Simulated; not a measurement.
# SiPH3 (triplet): PBE, r2SCAN, PBE0, B3LYP, wB97M-V, B2PLYP over vertical spin and charge gaps, cc-pVTZ, part 2 of 3

Gaussian basis; cc-pVTZ, all electrons in the functionals, frozen cores in the correlation of double hybrids and RPA.

## (15) PBE0, charge 1, doublet

Input file in.yaml:

```yaml
crystal:
  periodic: [false, false, false]
  atoms:
    - {symbol: Si, position_ang: [-1.095022, -0.008048, 0.002339]}
    - {symbol: P, position_ang: [1.149978, 0.008452, -0.002457]}
    - {symbol: H, position_ang: [-1.619119, 1.385319, 0.005761]}
    - {symbol: H, position_ang: [-1.601124, -0.712390, 1.212266]}
    - {symbol: H, position_ang: [-1.606323, -0.708402, -1.207717]}
basis:
  gaussian: {orbitals: cc-pVTZ}
total_charge: 1
magnetization: {spin_polarized: true, initial_magnetization: 1}
hamiltonian: {xc: {name: PBE0}}
output: {orbitals: {seedname: orbitals}}
```

Run with:

```bash
> dft run in.yaml --threads 2 --pin off --events-out ev --progress --plain --max-ram 24576MiB --backend cuda --devices 0, --max-vram 18GiB
```

Standard output, cut to the lines that bear on the results:

```text
Functional definition: PBE0
  name "PBE0"
  cite "Adamo & Barone, J. Chem. Phys. 110, 6158 (1999) doi:10.1063/1.478522"
  cite "Perdew, Burke & Ernzerhof, Phys. Rev. Lett. 77, 3865 (1996) doi:10.1103/PhysRevLett.77.3865"
  parent pbe
[...]
748 factors; their error is unknown
[...]
mean field -17197.49358501 eV, -631.9962323692 hartree, gradient 5.3e-6 eV, S^2 0.892249; 3 other end points of the search recorded, 0 dependent functions left out
reference -17197.49361129 eV, -631.9962333349 hartree; 16, 15 occupied and 94, 95 virtual orbitals, 748 factors
Total energy: -17197.49361129 eV, -631.9962333349 hartree
```

Wall time 16 s (1 × H100 (card shared with other runs) with 2 threads of AMD EPYC 7R13, shared host); peak host memory 0.78 GiB.

From the report: ⟨S²⟩ of the determinant 0.892 (pure doublet: 0.75).

From charge 0, triplet: +934.4 kJ/mol.

The fields below are evaluated on a grid from the run's orbitals.

Frontier orbitals at PBE0/cc-pVTZ (alpha spin), with the share of their density that lies nearest to each atom:

| orbital | energy (eV) | lies on |
| --- | --- | --- |
| HOMO | -14.29 | P2 73 %; H4, H5 about 12 % each |
| LUMO | -11.82 | P2 86 %; H3 9 % |

ELF in a plane through or near 3 of the atoms.

Values, 10 rows by 14 columns:
```
0.00 0.00 0.00 0.00 0.00 0.00 0.00 0.00 0.00 0.00 0.00 0.00 0.00 0.00
0.00 0.00 0.00 0.00 0.00 0.00 0.00 0.00 0.00 0.00 0.00 0.00 0.00 0.00
0.00 0.00 0.00 0.00 0.00 0.01 0.01 0.01 0.00 0.00 0.00 0.00 0.00 0.00
0.00 0.00 0.00 0.00 0.01 0.11 0.22 0.19 0.15 0.08 0.16 0.44 0.18 0.00
0.00 0.00 0.00 0.00 0.05 0.33 0.17 0.08 0.80 0.40 0.11 0.94 0.85 0.10
0.00 0.00 0.00 0.00 0.05 0.21 0.44 0.65 0.88 0.32 0.84 0.83 0.90 0.16
0.00 0.00 0.00 0.00 0.51 0.99 1.00 0.85 0.50 0.33 0.39 0.78 0.54 0.03
0.00 0.00 0.00 0.00 0.69 1.00 1.00 0.95 0.16 0.02 0.02 0.04 0.01 0.00
0.00 0.00 0.00 0.00 0.04 0.72 0.90 0.49 0.02 0.00 0.00 0.00 0.00 0.00
0.00 0.00 0.00 0.00 0.00 0.00 0.00 0.00 0.00 0.00 0.00 0.00 0.00 0.00
```
The map spans 9.4 Å across and 8.0 Å up, centred on the molecule. Atoms in the plane (x, y in Å): Si1 (-0.1, 0.0), P2 (2.1, 0.0), H3 (-0.7, -1.4).

On the surface of density 0.002 e/bohr³ the electrostatic potential runs from 4.67 to 8.30 V.

The spin density lies nearest to P2 84 %.

## (16) PBE0, charge 1, quartet

Edit in.yaml of step 15 so:

```diff
@@ -11,4 +11,4 @@
 total_charge: 1
-magnetization: {spin_polarized: true, initial_magnetization: 1}
+magnetization: {spin_polarized: true, initial_magnetization: 3}
 hamiltonian: {xc: {name: PBE0}}
-output: {orbitals: {seedname: orbitals}}
+output: {forces: true, orbitals: {seedname: orbitals}}
```

The command is unchanged.

Standard output, cut to the lines that bear on the results:

```text
Functional definition: PBE0
  name "PBE0"
  cite "Adamo & Barone, J. Chem. Phys. 110, 6158 (1999) doi:10.1063/1.478522"
  cite "Perdew, Burke & Ernzerhof, Phys. Rev. Lett. 77, 3865 (1996) doi:10.1103/PhysRevLett.77.3865"
  parent pbe
[...]
748 factors; their error is unknown
[...]
mean field -17197.07780013 eV, -631.9809525566 hartree, gradient 7.1e-5 eV, S^2 3.752986; 0 other end points of the search recorded, 0 dependent functions left out
[...]
Atom 1 at     1.149978     0.008452    -0.002457 Å, force     1.103342     0.008105    -0.002357 eV/Å
Atom 2 at    -1.619119     1.385319     0.005761 Å, force     0.649664     0.223053    -0.001028 eV/Å
Atom 3 at    -1.601124    -0.712390     1.212266 Å, force     0.652475    -0.104668     0.187468 eV/Å
Atom 4 at    -1.606323    -0.708402    -1.207717 Å, force     0.651663    -0.104045    -0.190614 eV/Å
Dipole moment:     0.173185     0.001274    -0.000370 e Å
```

Run time: 18 s. Hardware: 1 × H100 (card shared with other runs) with 2 threads of AMD EPYC 7R13, shared host; peak host memory 0.8 GiB.

From the report: ⟨S²⟩ of the determinant 3.753 (pure quartet: 3.75).

From charge 0, triplet: +974.5 kJ/mol.

## (17) B3LYP, charge 0, triplet

Edit in.yaml of step 16 so:

```diff
@@ -10,5 +10,3 @@
   gaussian: {orbitals: cc-pVTZ}
-total_charge: 1
-magnetization: {spin_polarized: true, initial_magnetization: 3}
-hamiltonian: {xc: {name: PBE0}}
-output: {forces: true, orbitals: {seedname: orbitals}}
+magnetization: {spin_polarized: true, initial_magnetization: 2}
+hamiltonian: {xc: {name: B3LYP}}
```

Launched as before.

Standard output, cut to the lines that bear on the results:

```text
Functional definition: B3LYP
  name "B3LYP"
  cite "Stephens, Devlin, Chabalowski & Frisch, J. Phys. Chem. 98, 11623 (1994) doi:10.1021/j100096a001"
  cite "Becke, Phys. Rev. A 38, 3098 (1988) doi:10.1103/PhysRevA.38.3098"
  cite "Lee, Yang & Parr, Phys. Rev. B 37, 785 (1988) doi:10.1103/PhysRevB.37.785"
  cite "Vosko, Wilk & Nusair, Can. J. Phys. 58, 1200 (1980) doi:10.1139/p80-159"
[...]
732 factors; their error is unknown
[...]
mean field -17215.24270893 eV, -632.6485006427 hartree, gradient 3.0e-5 eV, S^2 2.005900; 0 other end points of the search recorded, 0 dependent functions left out
reference -17215.24294026 eV, -632.6485091438 hartree; 17, 15 occupied and 93, 95 virtual orbitals, 732 factors
Total energy: -17215.24294026 eV, -632.6485091438 hartree
```

It took 3.4 s on 1 × H100 (card shared with other runs) with 2 threads of AMD EPYC 7R13, shared host; peak host memory 0.78 GiB.

From the report: ⟨S²⟩ of the determinant 2.006 (pure triplet: 2.00).

## (18) B3LYP, charge 0, singlet

Edit in.yaml of step 17 so:

```diff
@@ -10,3 +10,3 @@
   gaussian: {orbitals: cc-pVTZ}
-magnetization: {spin_polarized: true, initial_magnetization: 2}
+magnetization: {spin_polarized: true, initial_magnetization: 0}
 hamiltonian: {xc: {name: B3LYP}}
```

Run with:

```bash
> dft run in.yaml --threads 1 --pin off --events-out ev --progress --plain --max-ram 4096MiB --backend cpu
```

Standard output, cut to the lines that bear on the results:

```text
Functional definition: B3LYP
  name "B3LYP"
  cite "Stephens, Devlin, Chabalowski & Frisch, J. Phys. Chem. 98, 11623 (1994) doi:10.1021/j100096a001"
  cite "Becke, Phys. Rev. A 38, 3098 (1988) doi:10.1103/PhysRevA.38.3098"
  cite "Lee, Yang & Parr, Phys. Rev. B 37, 785 (1988) doi:10.1103/PhysRevB.37.785"
  cite "Vosko, Wilk & Nusair, Can. J. Phys. 58, 1200 (1980) doi:10.1139/p80-159"
[...]
732 factors; their error is unknown
[...]
mean field -17214.97700038 eV, -632.6387360333 hartree, gradient 6.1e-6 eV, S^2 1.009555; 7 other end points of the search recorded, 0 dependent functions left out
reference -17214.97723131 eV, -632.6387445199 hartree; 16, 16 occupied and 94, 94 virtual orbitals, 732 factors
Total energy: -17214.97723131 eV, -632.6387445199 hartree
```

It took 41 s on 1 thread of AMD EPYC 7R13, shared host; peak memory 0.32 GiB.

From the report: ⟨S²⟩ of the determinant 1.010 (pure singlet: 0.00). The determinant is far from a pure spin state, so its energy mixes those of several spin states (harmless only where they are near-degenerate, as at dissociation).

From charge 0, triplet: +25.6 kJ/mol.

## (19) B3LYP, charge 0, quintet

Edit in.yaml of step 18 so:

```diff
@@ -10,3 +10,3 @@
   gaussian: {orbitals: cc-pVTZ}
-magnetization: {spin_polarized: true, initial_magnetization: 0}
+magnetization: {spin_polarized: true, initial_magnetization: 4}
 hamiltonian: {xc: {name: B3LYP}}
```

Run with:

```bash
> dft run in.yaml --threads 2 --pin off --events-out ev --progress --plain --max-ram 24576MiB --backend cuda --devices 0, --max-vram 18GiB
```

Standard output, cut to the lines that bear on the results:

```text
Functional definition: B3LYP
  name "B3LYP"
  cite "Stephens, Devlin, Chabalowski & Frisch, J. Phys. Chem. 98, 11623 (1994) doi:10.1021/j100096a001"
  cite "Becke, Phys. Rev. A 38, 3098 (1988) doi:10.1103/PhysRevA.38.3098"
  cite "Lee, Yang & Parr, Phys. Rev. B 37, 785 (1988) doi:10.1103/PhysRevB.37.785"
  cite "Vosko, Wilk & Nusair, Can. J. Phys. 58, 1200 (1980) doi:10.1139/p80-159"
[...]
732 factors; their error is unknown
[...]
mean field -17209.14056660 eV, -632.4242510481 hartree, gradient 4.6e-5 eV, S^2 6.002148; 2 other end points of the search recorded, 0 dependent functions left out
reference -17209.14079078 eV, -632.4242592864 hartree; 18, 14 occupied and 92, 96 virtual orbitals, 732 factors
Total energy: -17209.14079078 eV, -632.4242592864 hartree
```

It took 5.5 s on 1 × H100 (card shared with other runs) with 2 threads of AMD EPYC 7R13, shared host; peak host memory 0.79 GiB.

From the report: ⟨S²⟩ of the determinant 6.002 (pure quintet: 6.00).

From charge 0, triplet: +588.8 kJ/mol.

## (20) B3LYP, charge 1, doublet

Edit in.yaml of step 19 so:

```diff
@@ -10,3 +10,4 @@
   gaussian: {orbitals: cc-pVTZ}
-magnetization: {spin_polarized: true, initial_magnetization: 4}
+total_charge: 1
+magnetization: {spin_polarized: true, initial_magnetization: 1}
 hamiltonian: {xc: {name: B3LYP}}
```

Same command.

Standard output, cut to the lines that bear on the results:

```text
Functional definition: B3LYP
  name "B3LYP"
  cite "Stephens, Devlin, Chabalowski & Frisch, J. Phys. Chem. 98, 11623 (1994) doi:10.1021/j100096a001"
  cite "Becke, Phys. Rev. A 38, 3098 (1988) doi:10.1103/PhysRevA.38.3098"
  cite "Lee, Yang & Parr, Phys. Rev. B 37, 785 (1988) doi:10.1103/PhysRevB.37.785"
  cite "Vosko, Wilk & Nusair, Can. J. Phys. 58, 1200 (1980) doi:10.1139/p80-159"
[...]
732 factors; their error is unknown
[...]
mean field -17205.68643809 eV, -632.2973141667 hartree, gradient 3.4e-6 eV, S^2 0.770975; 3 other end points of the search recorded, 0 dependent functions left out
reference -17205.68666282 eV, -632.2973224253 hartree; 16, 15 occupied and 94, 95 virtual orbitals, 732 factors
Total energy: -17205.68666282 eV, -632.2973224253 hartree
```

Run time: 8.5 s. Hardware: 1 × H100 (card shared with other runs) with 2 threads of AMD EPYC 7R13, shared host; peak host memory 0.79 GiB.

From the report: ⟨S²⟩ of the determinant 0.771 (pure doublet: 0.75).

From charge 0, triplet: +922.0 kJ/mol.

## (21) B3LYP, charge 1, quartet

Edit in.yaml of step 20 so:

```diff
@@ -11,3 +11,3 @@
 total_charge: 1
-magnetization: {spin_polarized: true, initial_magnetization: 1}
+magnetization: {spin_polarized: true, initial_magnetization: 3}
 hamiltonian: {xc: {name: B3LYP}}
```

Same command.

Standard output, cut to the lines that bear on the results:

```text
Functional definition: B3LYP
  name "B3LYP"
  cite "Stephens, Devlin, Chabalowski & Frisch, J. Phys. Chem. 98, 11623 (1994) doi:10.1021/j100096a001"
  cite "Becke, Phys. Rev. A 38, 3098 (1988) doi:10.1103/PhysRevA.38.3098"
  cite "Lee, Yang & Parr, Phys. Rev. B 37, 785 (1988) doi:10.1103/PhysRevB.37.785"
  cite "Vosko, Wilk & Nusair, Can. J. Phys. 58, 1200 (1980) doi:10.1139/p80-159"
[...]
732 factors; their error is unknown
[...]
mean field -17205.07547263 eV, -632.2748616000 hartree, gradient 6.0e-5 eV, S^2 3.752988; 0 other end points of the search recorded, 0 dependent functions left out
reference -17205.07569895 eV, -632.2748699171 hartree; 17, 14 occupied and 93, 96 virtual orbitals, 732 factors
Total energy: -17205.07569895 eV, -632.2748699171 hartree
```

It took 8.5 s on 1 × H100 (card shared with other runs) with 2 threads of AMD EPYC 7R13, shared host; peak host memory 0.78 GiB.

From the report: ⟨S²⟩ of the determinant 3.753 (pure quartet: 3.75).

From charge 0, triplet: +981.0 kJ/mol.

## (22) wB97M-V, charge 0, triplet

Edit in.yaml of step 21 so:

```diff
@@ -10,4 +10,4 @@
   gaussian: {orbitals: cc-pVTZ}
-total_charge: 1
-magnetization: {spin_polarized: true, initial_magnetization: 3}
-hamiltonian: {xc: {name: B3LYP}}
+magnetization: {spin_polarized: true, initial_magnetization: 2}
+hamiltonian: {xc: {name: wB97M-V}}
+output: {forces: true, orbitals: {seedname: orbitals}}
```

Same command.

Standard output:

```text
Functional definition: wB97M-V
  name "wB97M-V"
  cite "Mardirossian & Head-Gordon, J. Chem. Phys. 144, 214110 (2016) doi:10.1063/1.4952647"
  cite "Becke, J. Chem. Phys. 107, 8554 (1997) doi:10.1063/1.475007"
  cite "Vydrov & Van Voorhis, J. Chem. Phys. 133, 244103 (2010) doi:10.1063/1.3521275"
  # Of w^i u^j: cxij and so on, Table III.
  parameter omega = 0.3/bohr
  parameter cx = 0.15
  parameter cx01 = 1.007
  parameter cx10 = 0.259
  parameter css00 = 0.443
  parameter css04 = -1.437
  parameter css10 = -4.535
  parameter css20 = -3.390
  parameter css43 = 4.278
  parameter cos00 = 1.000
  parameter cos10 = 1.358
  parameter cos20 = 2.924
  parameter cos21 = -8.812
  parameter cos60 = -1.390
  parameter cos61 = 9.142
  parameter b = 6.0
  parameter c = 0.01
  gx(w, u) = 1 - cx + cx01*u + cx10*w
  gss(w, u) = css00 + css04*u^4 + css10*w + css20*w^2 + css43*w^4*u^3
  gos(w, u) = cos00 + cos10*w + (cos20 + cos21*u)*w^2 + (cos60 + cos61*u)*w^6
  exchange = spin_sum(e_x_unif_sr(omega)*gx(b97_w, b97_u_x)) + cx*exact_x_sr(omega) + exact_x_lr(omega)
  correlation = spin_sum(e_c_pw_mod_same_spin*gss(b97_w, b97_u_same))
      + integral(e_c_pw_mod_opposite_spin*gos(b97_w_opposite, b97_u_opposite)) + vv10(b, c)
729 factors; their error is unknown
160 factors; integrals over basis functions are off by at most 3.7e-5 eV
mean field evaluation 1: about -17212.1808 eV, gradient 5.1e0 eV
mean field evaluation 2: about -17212.4593 eV, gradient 1.4e0 eV
mean field evaluation 4: about -17212.4991 eV, gradient 2.1e-1 eV
mean field evaluation 8: about -17212.5590 eV, gradient 2.4e-2 eV
mean field evaluation 16: about -17212.5590 eV, gradient 2.4e-5 eV
mean field -17212.55902830 eV, -632.5498771983 hartree, gradient 2.4e-5 eV, S^2 2.004246; 0 other end points of the search recorded, 0 dependent functions left out
the calculation of the forces begins
reference -17212.55906763 eV, -632.5498786437 hartree; 17, 15 occupied and 93, 95 virtual orbitals, 729 factors
Total energy: -17212.55906763 eV, -632.5498786437 hartree
Atom 0 at    -1.095022    -0.008048     0.002339 Å, force    -0.153891    -0.001110     0.000329 eV/Å
Atom 1 at     1.149978     0.008452    -0.002457 Å, force     0.035113     0.000222    -0.000075 eV/Å
Atom 2 at    -1.619119     1.385319     0.005761 Å, force     0.040394    -0.114386    -0.000275 eV/Å
Atom 3 at    -1.601124    -0.712390     1.212266 Å, force     0.038978     0.057801    -0.099309 eV/Å
Atom 4 at    -1.606323    -0.708402    -1.207717 Å, force     0.039405     0.057473     0.099330 eV/Å
Dipole moment:    -0.087864    -0.000651     0.000188 e Å
```

Run time: 7.5 s. Hardware: 1 × H100 (card shared with other runs) with 2 threads of AMD EPYC 7R13, shared host; peak host memory 0.86 GiB.

From the report: ⟨S²⟩ of the determinant 2.004 (pure triplet: 2.00).

## (23) wB97M-V, charge 0, singlet

Edit in.yaml of step 22 so:

```diff
@@ -10,4 +10,4 @@
   gaussian: {orbitals: cc-pVTZ}
-magnetization: {spin_polarized: true, initial_magnetization: 2}
+magnetization: {spin_polarized: true, initial_magnetization: 0}
 hamiltonian: {xc: {name: wB97M-V}}
-output: {forces: true, orbitals: {seedname: orbitals}}
+output: {orbitals: {seedname: orbitals}}
```

Run with:

```bash
> dft run in.yaml --threads 1 --pin off --events-out ev --progress --plain --max-ram 4096MiB --backend cpu
```

Standard output, cut to the lines that bear on the results:

```text
Functional definition: wB97M-V
  name "wB97M-V"
  cite "Mardirossian & Head-Gordon, J. Chem. Phys. 144, 214110 (2016) doi:10.1063/1.4952647"
  cite "Becke, J. Chem. Phys. 107, 8554 (1997) doi:10.1063/1.475007"
  cite "Vydrov & Van Voorhis, J. Chem. Phys. 133, 244103 (2010) doi:10.1063/1.3521275"
  # Of w^i u^j: cxij and so on, Table III.
[...]
  gx(w, u) = 1 - cx + cx01*u + cx10*w
[...]
      + integral(e_c_pw_mod_opposite_spin*gos(b97_w_opposite, b97_u_opposite)) + vv10(b, c)
729 factors; their error is unknown
160 factors; integrals over basis functions are off by at most 3.7e-5 eV
[...]
mean field -17212.15691701 eV, -632.5350998812 hartree, gradient 9.2e-6 eV, S^2 1.004604; 6 other end points of the search recorded, 0 dependent functions left out
reference -17212.15695642 eV, -632.5351013293 hartree; 16, 16 occupied and 94, 94 virtual orbitals, 729 factors
Total energy: -17212.15695642 eV, -632.5351013293 hartree
```

Wall time 87 s (1 thread of AMD EPYC 7R13, shared host); peak memory 0.44 GiB.

From the report: ⟨S²⟩ of the determinant 1.005 (pure singlet: 0.00). The determinant is far from a pure spin state, so its energy mixes those of several spin states (harmless only where they are near-degenerate, as at dissociation).

From charge 0, triplet: +38.8 kJ/mol.

## (24) wB97M-V, charge 0, quintet

Edit in.yaml of step 23 so:

```diff
@@ -10,3 +10,3 @@
   gaussian: {orbitals: cc-pVTZ}
-magnetization: {spin_polarized: true, initial_magnetization: 0}
+magnetization: {spin_polarized: true, initial_magnetization: 4}
 hamiltonian: {xc: {name: wB97M-V}}
```

Run with:

```bash
> dft run in.yaml --threads 2 --pin off --events-out ev --progress --plain --max-ram 24576MiB --backend cuda --devices 0, --max-vram 18GiB
```

Standard output, cut to the lines that bear on the results:

```text
Functional definition: wB97M-V
  name "wB97M-V"
  cite "Mardirossian & Head-Gordon, J. Chem. Phys. 144, 214110 (2016) doi:10.1063/1.4952647"
  cite "Becke, J. Chem. Phys. 107, 8554 (1997) doi:10.1063/1.475007"
  cite "Vydrov & Van Voorhis, J. Chem. Phys. 133, 244103 (2010) doi:10.1063/1.3521275"
  # Of w^i u^j: cxij and so on, Table III.
[...]
  gx(w, u) = 1 - cx + cx01*u + cx10*w
[...]
      + integral(e_c_pw_mod_opposite_spin*gos(b97_w_opposite, b97_u_opposite)) + vv10(b, c)
729 factors; their error is unknown
160 factors; integrals over basis functions are off by at most 3.7e-5 eV
[...]
mean field -17206.39257034 eV, -632.3232640483 hartree, gradient 1.3e-5 eV, S^2 6.001796; 2 other end points of the search recorded, 0 dependent functions left out
reference -17206.39260852 eV, -632.3232654512 hartree; 18, 14 occupied and 92, 96 virtual orbitals, 729 factors
Total energy: -17206.39260852 eV, -632.3232654512 hartree
```

Run time: 13 s. Hardware: 1 × H100 (card shared with other runs) with 2 threads of AMD EPYC 7R13, shared host; peak host memory 0.84 GiB.

From the report: ⟨S²⟩ of the determinant 6.002 (pure quintet: 6.00).

From charge 0, triplet: +595.0 kJ/mol.

## (25) wB97M-V, charge 1, doublet

Edit in.yaml of step 24 so:

```diff
@@ -10,3 +10,4 @@
   gaussian: {orbitals: cc-pVTZ}
-magnetization: {spin_polarized: true, initial_magnetization: 4}
+total_charge: 1
+magnetization: {spin_polarized: true, initial_magnetization: 1}
 hamiltonian: {xc: {name: wB97M-V}}
```

Launched as before.

Standard output, cut to the lines that bear on the results:

```text
Functional definition: wB97M-V
  name "wB97M-V"
  cite "Mardirossian & Head-Gordon, J. Chem. Phys. 144, 214110 (2016) doi:10.1063/1.4952647"
  cite "Becke, J. Chem. Phys. 107, 8554 (1997) doi:10.1063/1.475007"
  cite "Vydrov & Van Voorhis, J. Chem. Phys. 133, 244103 (2010) doi:10.1063/1.3521275"
  # Of w^i u^j: cxij and so on, Table III.
[...]
  gx(w, u) = 1 - cx + cx01*u + cx10*w
[...]
      + integral(e_c_pw_mod_opposite_spin*gos(b97_w_opposite, b97_u_opposite)) + vv10(b, c)
729 factors; their error is unknown
160 factors; integrals over basis functions are off by at most 3.7e-5 eV
[...]
mean field -17203.04873584 eV, -632.2003803969 hartree, gradient 5.3e-6 eV, S^2 0.753882; 6 other end points of the search recorded, 0 dependent functions left out
reference -17203.04877692 eV, -632.2003819064 hartree; 16, 15 occupied and 94, 95 virtual orbitals, 729 factors
Total energy: -17203.04877692 eV, -632.2003819064 hartree
```

It took 29 s on 1 × H100 (card shared with other runs) with 2 threads of AMD EPYC 7R13, shared host; peak host memory 0.88 GiB.

From the report: ⟨S²⟩ of the determinant 0.754 (pure doublet: 0.75).

From charge 0, triplet: +917.6 kJ/mol.

(Part 2 of 3 ends here.)
